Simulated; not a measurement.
# AlSiH2 (quartet): correlated methods under varied settings at scale of all distances = 1.480, part 2 of 2

Gaussian basis; the settings change from run to run. Earlier steps stand in the parts before.

### Step 7. CASSCF(5,8)/cc-pVDZ

in.yaml

```yaml
crystal:
  periodic: [false, false, false]
  atoms:
    - {symbol: Si, position_ang: [0.000000, 0.000000, 1.849006]}
    - {symbol: Al, position_ang: [0.000000, 0.000000, -1.715888]}
    - {symbol: H, position_ang: [0.000000, 2.080096, -2.794290]}
    - {symbol: H, position_ang: [0.000000, -2.080096, -2.794290]}
basis:
  gaussian: {orbitals: cc-pVDZ}
magnetization: {spin_polarized: false, initial_magnetization: 3}
correlation: {active_space: {window: {electrons: 5, orbitals: 8}}}
```

The run is started by

```console
> dft run in.yaml --threads 1 --pin off --events-out ev --progress --plain --max-ram 2393MiB
```

What it wrote:

```text
Functional definition: HF
  name "HF"
  cite "Fock, Z. Phys. 61, 126 (1930) doi:10.1007/BF01340294"
  parent pbe
  exchange = exact_x
  correlation = 0
451 factors; integrals over basis functions are off by at most 8.9e-4 eV
mean field evaluation 1: about -14468.8830 eV, gradient 7.2e0 eV
mean field evaluation 2: about -14468.8896 eV, gradient 7.2e0 eV
mean field evaluation 4: about -14469.7558 eV, gradient 1.1e0 eV
mean field evaluation 8: about -14469.8127 eV, gradient 3.0e-1 eV
mean field evaluation 16: about -14468.0944 eV, gradient 7.1e0 eV
mean field evaluation 32: about -14469.3834 eV, gradient 1.7e-3 eV
mean field evaluation 64: about -14469.7203 eV, gradient 2.0e0 eV
mean field evaluation 96: about -14469.8157 eV, gradient 3.5e-1 eV
mean field evaluation 128: about -14469.4237 eV, gradient 9.8e-3 eV
mean field -14469.82117596 eV, -531.7561202195 hartree, gradient 4.7e-6 eV, S^2 3.750000; 13 other end points of the search recorded, 0 dependent functions left out
reference -14469.82117596 eV, -531.7561202195 hartree; 16, 13 occupied and 30, 33 virtual orbitals, 451 factors
state -14470.95032957 eV, -531.7976158493 hartree
Total energy: -14470.95032957 eV, -531.7976158493 hartree
```

Run time: 6 s. Hardware: 1 thread of Arm Neoverse N1, shared host.

From the report: 560 determinants; active occupations 1.82, 1.01, 1.00, 0.99, 0.09, 0.07, 0.01, 0.01.

### Step 8. CCSD(T) on UHF/6-31G*

in.yaml, as its differences from that of step 7:

```diff
@@ -8,4 +8,5 @@
 basis:
-  gaussian: {orbitals: cc-pVDZ}
-magnetization: {spin_polarized: false, initial_magnetization: 3}
-correlation: {active_space: {window: {electrons: 5, orbitals: 8}}}
+  gaussian: {orbitals: "6-31G*"}
+magnetization: {spin_polarized: true, initial_magnetization: 3}
+correlation: {method: ccsd_t, electrons: all}
+output: {forces: true}
```

Same command.

What it wrote:

```text
Functional definition: HF
  name "HF"
  cite "Fock, Z. Phys. 61, 126 (1930) doi:10.1007/BF01340294"
  parent pbe
  exchange = exact_x
  correlation = 0
394 factors; integrals over basis functions are off by at most 3.1e-4 eV
mean field evaluation 1: about -14468.0844 eV, gradient 6.6e0 eV
mean field evaluation 2: about -14468.0912 eV, gradient 6.6e0 eV
mean field evaluation 4: about -14469.2177 eV, gradient 1.8e0 eV
mean field evaluation 8: about -14469.3901 eV, gradient 2.0e-1 eV
mean field evaluation 16: about -14468.0846 eV, gradient 6.6e0 eV
mean field evaluation 32: about -14469.0924 eV, gradient 2.2e-6 eV
mean field evaluation 64: about -14469.0675 eV, gradient 1.1e0 eV
mean field evaluation 96: about -14469.3777 eV, gradient 1.1e0 eV
mean field evaluation 128: about -14468.0970 eV, gradient 6.7e0 eV
mean field evaluation 160: about -14469.0924 eV, gradient 8.2e-4 eV
mean field evaluation 192: about -14467.7065 eV, gradient 2.4e-1 eV
mean field evaluation 224: about -14467.8494 eV, gradient 1.1e-1 eV
mean field evaluation 256: about -14467.8471 eV, gradient 2.6e-3 eV
mean field evaluation 288: about -14467.4058 eV, gradient 1.0e-2 eV
mean field evaluation 320: about -14467.6959 eV, gradient 5.3e-4 eV
mean field evaluation 352: about -14467.4418 eV, gradient 4.4e-4 eV
mean field evaluation 384: about -14467.2248 eV, gradient 3.8e-2 eV
mean field evaluation 416: about -14466.1219 eV, gradient 2.3e0 eV
mean field evaluation 448: about -14466.5391 eV, gradient 6.6e-1 eV
mean field evaluation 480: about -14465.1692 eV, gradient 7.5e0 eV
mean field evaluation 512: about -14465.0486 eV, gradient 5.9e0 eV
mean field evaluation 544: about -14467.4466 eV, gradient 6.6e-4 eV
mean field -14469.39287852 eV, -531.7403805790 hartree, gradient 3.0e-6 eV, S^2 4.065575; 29 other end points of the search recorded, 0 dependent functions left out
determinant -14469.39287852 eV, -531.7403805790 hartree, with singles and doubles -14473.46859969 eV, -531.8901605693 hartree
determinant -14469.09240213 eV, -531.7293382752 hartree, with singles and doubles -14473.11158929 eV, -531.8770406790 hartree
determinant -14469.05090485 eV, -531.7278132784 hartree, with singles and doubles -14473.07079367 eV, -531.8755414676 hartree
determinant -14468.18160677 eV, -531.6958671632 hartree, with singles and doubles -14471.99720167 eV, -531.8360876892 hartree
determinant -14467.85016033 eV, -531.6836867311 hartree, with singles and doubles -14471.83873168 eV, -531.8302640248 hartree
determinant -14467.84708705 eV, -531.6835737901 hartree, with singles and doubles -14471.82209331 eV, -531.8296525759 hartree
determinant -14467.70816558 eV, -531.6784685203 hartree, with singles and doubles -14471.04421432 eV, -531.8010660501 hartree
determinant -14467.69594046 eV, -531.6780192555 hartree, with singles and doubles -14471.27966833 eV, -531.8097188256 hartree
determinant -14467.53356787 eV, -531.6720521727 hartree, with singles and doubles -14470.98447089 eV, -531.7988705197 hartree
determinant -14467.47391214 eV, -531.6698598650 hartree, with singles and doubles -14470.99041319 eV, -531.7990888951 hartree
determinant -14467.44662564 eV, -531.6688571047 hartree, with singles and doubles -14470.99270021 eV, -531.7991729417 hartree
determinant -14467.44176699 eV, -531.6686785526 hartree, with singles and doubles -14470.89307001 eV, -531.7955115993 hartree
determinant -14467.40576735 eV, -531.6673555903 hartree, with singles and doubles -14470.89446249 eV, -531.7955627720 hartree
determinant -14467.36873708 eV, -531.6659947530 hartree, with singles and doubles -14470.86250550 eV, -531.7943883744 hartree
determinant -14467.36216053 eV, -531.6657530691 hartree, with singles and doubles -14470.81547135 eV, -531.7926599012 hartree
determinant -14467.22493237 eV, -531.6607100273 hartree, with singles and doubles -14470.86879556 eV, -531.7946195295 hartree
determinant -14467.20925459 eV, -531.6601338796 hartree, with singles and doubles -14470.69477847 eV, -531.7882245195 hartree
determinant -14469.39287852 eV, -531.7403805790 hartree, with singles and doubles -14473.47777363 eV, -531.8904977053 hartree
determinant -14469.09240213 eV, -531.7293382752 hartree, with singles and doubles -14473.11639392 eV, -531.8772172460 hartree
determinant -14469.05090485 eV, -531.7278132784 hartree, with singles and doubles -14473.07550911 eV, -531.8757147567 hartree
reference -14469.39287852 eV, -531.7403805790 hartree; 16, 13 occupied and 26, 29 virtual orbitals, 394 factors
second order -2.71739294 eV of doubles, -0.00000000 eV of singles
cycle   1  -4.08489924 eV  change   -4.1e-6 eV  update   3.1e-6
cycle   2  -4.08490239 eV  change   -3.2e-6 eV  update   2.2e-6
cycle   3  -4.08490316 eV  change   -7.7e-7 eV  update   7.9e-7
cycle   4  -4.08490317 eV  change   -9.7e-9 eV  update   3.8e-7
cycle   5  -4.08490330 eV  change   -1.3e-7 eV  update   1.5e-7
perturbative correction -0.12731236 eV, -0.0046786428 hartree
the calculation of the forces begins
Total energy: -14473.60509418 eV, -531.8951766493 hartree
Atom 0 at     0.000000     0.000000     1.849006 Å, force    -0.000000    -0.000000    -0.454158 eV/Å
Atom 1 at     0.000000     0.000000    -1.715888 Å, force     0.000000     0.000000    -1.082208 eV/Å
Atom 2 at     0.000000     2.080096    -2.794290 Å, force    -0.000000    -1.563755     0.768183 eV/Å
Atom 3 at     0.000000    -2.080096    -2.794290 Å, force    -0.000000     1.563755     0.768183 eV/Å
Dipole moment:    -0.000000    -0.000000    -0.047097 e Å
```

Run time: 88 s. Hardware: 1 thread of Arm Neoverse N1, shared host.

From the report: ⟨S²⟩ of the determinant 4.066 (pure quartet: 3.75); correlation -4.2122 eV; T1 0.035; largest double amplitude 0.09.

### Step 9. HF/6-31G

in.yaml, as its differences from that of step 8:

```diff
@@ -8,5 +8,6 @@
 basis:
-  gaussian: {orbitals: "6-31G*"}
-magnetization: {spin_polarized: true, initial_magnetization: 3}
-correlation: {method: ccsd_t, electrons: all}
-output: {forces: true}
+  gaussian: {orbitals: 6-31G}
+magnetization: {spin_polarized: false, initial_magnetization: 3}
+hamiltonian: {xc: hf}
+scf: {lower_state_search: light}
+output: {orbitals: {seedname: orbitals}}
```

The command is unchanged.

What it wrote:

```text
Functional definition: HF
  name "HF"
  cite "Fock, Z. Phys. 61, 126 (1930) doi:10.1007/BF01340294"
  parent pbe
  exchange = exact_x
  correlation = 0
342 factors; integrals over basis functions are off by at most 1.6e-4 eV
mean field evaluation 1: about -14467.6499 eV, gradient 6.6e0 eV
mean field evaluation 2: about -14467.6506 eV, gradient 6.6e0 eV
mean field evaluation 4: about -14468.4845 eV, gradient 9.0e-1 eV
mean field evaluation 8: about -14468.5223 eV, gradient 1.8e-2 eV
mean field evaluation 16: about -14467.8701 eV, gradient 3.9e0 eV
mean field evaluation 32: about -14468.2289 eV, gradient 4.9e-1 eV
mean field evaluation 64: about -14468.5153 eV, gradient 5.6e-1 eV
mean field evaluation 96: about -14468.2146 eV, gradient 6.3e-1 eV
mean field evaluation 128: about -14468.1646 eV, gradient 2.5e-1 eV
mean field evaluation 160: about -14468.1740 eV, gradient 2.5e-1 eV
mean field evaluation 192: about -14468.3411 eV, gradient 2.4e-1 eV
mean field evaluation 224: about -14468.2933 eV, gradient 1.2e0 eV
mean field evaluation 256: about -14468.2873 eV, gradient 2.1e0 eV
mean field evaluation 288: about -14468.3433 eV, gradient 1.3e-1 eV
mean field evaluation 320: about -14465.6202 eV, gradient 1.3e-4 eV
mean field evaluation 352: about -14466.8930 eV, gradient 2.2e-1 eV
mean field -14468.59184245 eV, -531.7109430464 hartree, gradient 1.7e-6 eV, S^2 3.750000; 15 other end points of the search recorded, 0 dependent functions left out
reference -14468.59184245 eV, -531.7109430464 hartree; 16, 13 occupied and 14, 17 virtual orbitals, 342 factors
Total energy: -14468.59184245 eV, -531.7109430464 hartree
```

It took 2.8 s on 1 thread of Arm Neoverse N1, shared host.

### Step 10. NEVPT4(SD)(5,6)/6-31G

in.yaml, as its differences from that of step 9:

```diff
@@ -10,4 +10,3 @@
 magnetization: {spin_polarized: false, initial_magnetization: 3}
-hamiltonian: {xc: hf}
+correlation: {method: fic_nevpt4_sd, electrons: outside_noble_gas, active_space: {window: {electrons: 5, orbitals: 6}}}
 scf: {lower_state_search: light}
-output: {orbitals: {seedname: orbitals}}
```

The command is unchanged.

What it wrote:

```text
Functional definition: HF
  name "HF"
  cite "Fock, Z. Phys. 61, 126 (1930) doi:10.1007/BF01340294"
  parent pbe
  exchange = exact_x
  correlation = 0
342 factors; integrals over basis functions are off by at most 1.6e-4 eV
mean field evaluation 1: about -14467.6499 eV, gradient 6.6e0 eV
mean field evaluation 2: about -14467.6506 eV, gradient 6.6e0 eV
mean field evaluation 4: about -14468.4845 eV, gradient 9.0e-1 eV
mean field evaluation 8: about -14468.5223 eV, gradient 1.8e-2 eV
mean field evaluation 16: about -14468.1781 eV, gradient 6.3e-2 eV
mean field evaluation 32: about -14468.2144 eV, gradient 6.3e-1 eV
mean field evaluation 64: about -14468.5181 eV, gradient 2.0e-1 eV
mean field evaluation 96: about -14468.3372 eV, gradient 1.9e-6 eV
mean field evaluation 128: about -14468.1344 eV, gradient 2.4e-3 eV
mean field -14468.59184245 eV, -531.7109430464 hartree, gradient 1.5e-6 eV, S^2 3.750000; 18 other end points of the search recorded, 0 dependent functions left out
reference -14468.52230781 eV, -531.7083876954 hartree; 16, 13 occupied and 14, 17 virtual orbitals, 342 factors
state -14469.76746941 eV, -531.7541465400 hartree
state -14469.76746941 eV, -531.7541465400 hartree; corrected -14471.48079498 eV, -531.8171100937 hartree
state -14469.51887858 eV, -531.7450109957 hartree
state -14469.51887858 eV, -531.7450109957 hartree; corrected -14471.31867256 eV, -531.8111522044 hartree
state -14469.76746941 eV, -531.7541465400 hartree; corrected -14471.48079498 eV, -531.8171100937 hartree
Total energy: -14471.48079498 eV, -531.8171100937 hartree
```

It took 6 s on 1 thread of Arm Neoverse N1, shared host.

From the report: 28 determinants; active occupations 1.81, 1.02, 1.00, 1.00, 0.09, 0.08.

### Step 11. The runs in one table

Where basis and cores are those of an earlier FCI/6-31G run (-14471.6707 eV), and the state is the same kind, the miss against it is given. † marks a result that the program doubts.

```
                                                            level         correlated  functions  energy (eV)  from FCI (meV)   time
CASSCF(7,6)/6-31G (mean of several states, beside a point charge)                            30  -14468.0294                  4.8 s
                    CASSCF(5,7)/6-31G (lowest root of an average)                            30  -14469.7148                   11 s
                                              CASSCF(3,7)/6-31G †                            30  -14468.6366                  8.5 s
                                           NEVPT4(SD)(3,5)/6-31G*  outside noble gas         42  -14472.8261                   18 s
                               MP2 on ROHF/6-31G (relativity set)            valence         30  -14495.8207                    3 s
                                              CASSCF(5,8)/cc-pVDZ                            46  -14470.9503                    6 s
                                            CCSD(T) on UHF/6-31G*                all         42  -14473.6051                   88 s
                                                         HF/6-31G                            30  -14468.5918          3078.9  2.8 s
                                            NEVPT4(SD)(5,6)/6-31G  outside noble gas         30  -14471.4808           189.9    6 s
```

### Step 12. Summary of results

This closing draws on all 2 parts.

```
quantity                        value
    runs                            9
quickest              HF/6-31G, 2.8 s
 slowest  CCSD(T) on UHF/6-31G*, 88 s
```

Total energies in different bases, with other cores or another treatment of relativity can't be set against each other. CCSD(T) on UHF/6-31G* took 32 times as long as HF/6-31G; the jobs differ in more than the method. Hartree-Fock, CASSCF and CASCI lack dynamic correlation by design.
